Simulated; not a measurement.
Problem. BN (wurtzite, space group No. 186) is relaxed with plane-wave PAW LDA. What lattice parameters of the conventional cell result?

Solution. a = 2.523 Å, c = 4.175 Å.

Problem. Is it a metal or does it have a gap at this level?

Solution. A gap of 4.93 eV, indirect.

Measured, for comparison: a (Å) 2.550 [temperature not stated; as given in K. Doll, J. C. Schön, M. Jansen, Physical Review B (2008), arXiv:0810.5476] against 2.523; c (Å) 4.200 [temperature not stated; as given in K. Doll, J. C. Schön, M. Jansen, Physical Review B (2008), arXiv:0810.5476] against 4.175. The calculation is for a static lattice.

Space group P6_3mc (wurtzite). The LDA relaxation kept the symmetry of its start; phonons on a q-mesh show no instability.

Potentials: the later of the program's two PAW sets.
